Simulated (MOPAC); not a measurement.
Input for MOPAC: PM3 on C2H3N (SMILES CC#N), a point of a bond scan (R = 2.909 Å).

```
PM3 1SCF PRECISE CHARGE=0 THREADS=1
C2H3N

C     -1.17369403 1     0.01011984 1    -0.01999254 1
C      1.73457433 1    -0.01495588 1     0.02954650 1
N      2.88371296 1    -0.02486400 1     0.04912076 1
H     -1.54391131 1    -0.74150014 1    -0.71755971 1
H     -1.56810199 1    -0.20775440 1     0.97276452 1
H     -1.53551495 1     0.98932653 1    -0.33437015 1
```

Program output:

```
*******************************************************************************
 **                                                                           **
 **                              MOPAC v23.2.5                                **
 **                                                                           **
 *******************************************************************************
 ** MOPAC's Digital Object Identifier: https://doi.org/10.5281/zenodo.6511958 **
 **                                                                           **
 ** Please cite the open-source release paper for use of this MOPAC version:  **
 ** J. E. Moussa and J. J. P. Stewart (2026)                                  **
 ** MOPAC: An open-source semiempirical molecular orbital program             **
 ** J. Open Source Softw., 11(119), 8025, https://doi.org/10.21105/joss.08025 **
 *******************************************************************************

                              PM3 CALCULATION RESULTS

 *******************************************************************************
 *  PM3        - The PM3 Hamiltonian to be used
 *
 *
 *
 *                 CHARGE ON SYSTEM = 0
 *
 *
 *
 *  PRECISE    - TIGHTER CRITERIA TO BE USED
 *  1SCF       - DO 1 SCF AND THEN STOP
 *  THREADS=1  - MULTI-THREADING NOT USED
 *  T=         - A TIME OF 172800.0 SECONDS REQUESTED
 *  DUMP=N     - RESTART FILE WRITTEN EVERY 7200.0 SECONDS REQUESTED
 *******************************************************************************
PM3 1SCF PRECISE CHARGE=0 THREADS=1
 C2H3N

   ATOM   CHEMICAL          X               Y               Z
  NUMBER   SYMBOL      (ANGSTROMS)     (ANGSTROMS)     (ANGSTROMS)

     1       C         -1.17369403  *   0.01011984  *  -0.01999254  *
     2       C          1.73457433  *  -0.01495588  *   0.02954650  *
     3       N          2.88371296  *  -0.02486400  *   0.04912076  *
     4       H         -1.54391131  *  -0.74150014  *  -0.71755971  *
     5       H         -1.56810199  *  -0.20775440  *   0.97276452  *
     6       H         -1.53551495  *   0.98932653  *  -0.33437015  *



          CARTESIAN COORDINATES

    NO.       ATOM           X           Y           Z

     1         C         -1.1737      0.0101     -0.0200
     2         C          1.7346     -0.0150      0.0295
     3         N          2.8837     -0.0249      0.0491
     4         H         -1.5439     -0.7415     -0.7176
     5         H         -1.5681     -0.2078      0.9728
     6         H         -1.5355      0.9893     -0.3344

  H: (PM3): J. J. P. STEWART, J. COMP. CHEM. 10, 209 (1989).
  C: (PM3): J. J. P. STEWART, J. COMP. CHEM. 10, 209 (1989).
  N: (PM3): J. J. P. STEWART, J. COMP. CHEM. 10, 209 (1989).

           Empirical Formula: C2 H3 N  =     6 atoms



      MOLECULAR POINT GROUP   :   C3v


      RHF CALCULATION, NO. OF DOUBLY OCCUPIED LEVELS = 8


 -------------------------------------------------------------------------------
 PM3 1SCF PRECISE CHARGE=0 THREADS=1
 C2H3N



     1SCF WAS SPECIFIED, SO BFGS WAS NOT USED
     SCF FIELD WAS ACHIEVED


                              PM3 CALCULATION
                                                       MOPAC v23.2.5 Linux




          FINAL HEAT OF FORMATION =        181.93719 KCAL/MOL =     761.22519 KJ/MOL


          COSMO AREA              =         98.20 SQUARE ANGSTROMS
          COSMO VOLUME            =         76.80 CUBIC ANGSTROMS

          IONIZATION POTENTIAL    =         10.184519 EV
          HOMO LUMO ENERGIES (EV) =        -10.185 -4.153
          NO. OF FILLED LEVELS    =          8
          MOLECULAR WEIGHT        =         41.0524         POINT GROUP:  C3v

          MOLECULAR DIMENSIONS (Angstroms)

            Atom       Atom       Distance
            H     5    N     3     4.55030
            H     6    H     4     1.77276
            N     3    H     4     1.49591


          SCF CALCULATIONS        =          1





   ATOM   CHEMICAL          X               Y               Z
  NUMBER   SYMBOL      (ANGSTROMS)     (ANGSTROMS)     (ANGSTROMS)

     1       C         -1.17369403  *   0.01011984  *  -0.01999254  *
     2       C          1.73457433  *  -0.01495588  *   0.02954650  *
     3       N          2.88371296  *  -0.02486400  *   0.04912076  *
     4       H         -1.54391131  *  -0.74150014  *  -0.71755971  *
     5       H         -1.56810199  *  -0.20775440  *   0.97276452  *
     6       H         -1.53551495  *   0.98932653  *  -0.33437015  *

                             CARTESIAN COORDINATES

   1    C       -1.173694030     0.010119840    -0.019992540
   2    C        1.734574330    -0.014955880     0.029546500
   3    N        2.883712960    -0.024864000     0.049120760
   4    H       -1.543911310    -0.741500140    -0.717559710
   5    H       -1.568101990    -0.207754400     0.972764520
   6    H       -1.535514950     0.989326530    -0.334370150


           Empirical Formula: C2 H3 N  =     6 atoms



      MOLECULAR POINT GROUP   :   C3v


                  EIGENVALUES
 -30.36705 -28.35779 -16.25321 -16.25321 -12.27829 -11.24034 -11.24034 -10.18452
  -4.15262   1.37585   1.98201   1.98201   3.62457   3.62457   8.21721


              NET ATOMIC CHARGES AND DIPOLE CONTRIBUTIONS

  ATOM NO.   TYPE          CHARGE      No. of ELECS.   s-Pop       p-Pop
    1          C           0.452801        3.5472     1.19245     2.35475
    2          C          -0.357163        4.3572     1.61529     2.74187
    3          N          -0.211633        5.2116     1.76297     3.44867
    4          H           0.038665        0.9613     0.96133
    5          H           0.038665        0.9613     0.96133
    6          H           0.038665        0.9613     0.96133
 DIPOLE           X         Y         Z       TOTAL
 POINT-CHG.    -9.323     0.080    -0.159     9.325
 HYBRID        -0.056     0.000    -0.001     0.056
 SUM           -9.379     0.081    -0.160     9.380


          ATOMIC ORBITAL ELECTRON POPULATIONS

     Atom    s        px        py        pz
    1  C   1.19245   0.40158   0.97665   0.97652
    2  C   1.61529   0.98315   0.87935   0.87937
    3  N   1.76297   1.20728   1.12069   1.12071
    4  H   0.96133
    5  H   0.96133
    6  H   0.96133

 **********************
 *                    *
 * JOB ENDED NORMALLY *
 *                    *
 **********************




 == MOPAC DONE ==
```

The run finished.

Cost: very roughly 0.03 core-seconds.
